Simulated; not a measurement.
Consider the following.

Ce₂O₃:
```
Ce2O3
1.0
    3.78863     0.00000     0.00000
   -1.89432     3.28105     0.00000
    0.00000     0.00000     5.94338
Ce O
2 3
Cartesian
  1.89432   1.09368   4.49238
  0.00000   2.18737   1.45100
  1.89432   1.09368   2.12850
  0.00000   2.18737   3.81488
  0.00000   0.00000   0.00000
```
The run is spin-polarised; directions of the spins, atom by atom: ↑ ↑ 0 0 0.

This is the PBEsol-relaxed structure.

Question: All from DFT-PBEsol with PAW potentials, unless another level is named. Give the electronic character.

Answer: metallic (no gap).

Question: Give the formation energy from the elements (no fitted shifts).

Answer: -3.27 eV/atom.

Question: Next, the density of states at the Fermi level?

Answer: 1.9 states/eV per atom (mean over ±0.08 eV).

Space group P-3m1 (La2O3 or Ni2Al3 type). The first step of the workflow began from a Materials Project structure, measured or hypothetical; the Crystallography Open Database copy checked does not list it. COD files the formula under space group No. 150. Its standing as an ambient phase is unchecked. The PBEsol relaxation kept the symmetry of its start; whether a distortion lowers the energy is not shown. The final state is ferromagnetic, chosen from 5 collinear starts compared on coarse meshes (ties went to the first, and starts can fall back to one state), not a proven ground state. The 4f shell is in the valence, and the state reached may lie above the lowest one. No Hubbard U is applied. The measured gap is 2.40 eV (temperature not stated; as given in Gopalakrishnan Sai Gautam, Emily A. Carter, Physical Review Materials (2018), arXiv:1809.09713), which this level misses. The references are the lowest solids computed at this level, not always the standard phases (solids in place of the gases). Spin–orbit coupling is left out wherever it is not named.

Potentials: the later of the program's two PAW sets.
